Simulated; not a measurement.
**Os: computed property card**

Os:
```cif
data_Os2
_chemical_formula_sum 'Os2'
_space_group_name_H-M_alt 'P 1'
_space_group_IT_number 1
_cell_length_a 2.75409
_cell_length_b 2.75409
_cell_length_c 4.34688
_cell_angle_alpha 90.000
_cell_angle_beta 90.000
_cell_angle_gamma 120.000
loop_
_space_group_symop_operation_xyz
  'x, y, z'
loop_
_atom_site_label
_atom_site_type_symbol
_atom_site_fract_x
_atom_site_fract_y
_atom_site_fract_z
_atom_site_occupancy
Os1 Os 0.33333 0.66667 0.75000 1
Os2 Os 0.66667 0.33333 0.25000 1
```

Space group P6_3/mmc (No. 194), hcp (Mg type); conventional cell a = b = 2.7541 Å, c = 4.3469 Å, α = β = 90.00°, γ = 120.00°.

Method: the unnamed program at the PBE level (PAW). Structure relaxed to zero pressure with the same functional. Other levels are named where they apply.

Cell and energy:

```
Quantity              Result
---------------  -----------
Volume per atom     14.28 Å³
Density          22.13 g/cm³
```

Electronic structure:

```
Item                                                                         Value
------------------------------------  --------------------------------------------
Electronic character                                             metallic (no gap)
Density of states at the Fermi level  0.62 states/eV per atom (mean over ±0.08 eV)
```

Measured values beside these (the calculation is for a static lattice, so differences also hold thermal and zero-point effects unless the basis says static lattice):

| quantity | measured | PBE | basis and source |
|---|---|---|---|
| V (Å³/atom) | 13.85 | 14.28 | static lattice; 0 K; as given in K. Lejaeghere, V. Van Speybroeck, G. Van Oost et al., Critical reviews in solid state and materials sciences (2013), arXiv:1204.2733 |

The PBE relaxation kept the symmetry of its start. No spin polarisation was allowed. Axis ratios of metals converge slowly with the k-mesh, so a and c are less sure than the volume. Spin–orbit coupling is left out wherever it is not named.

Potentials: the earlier of the program's two PAW sets.
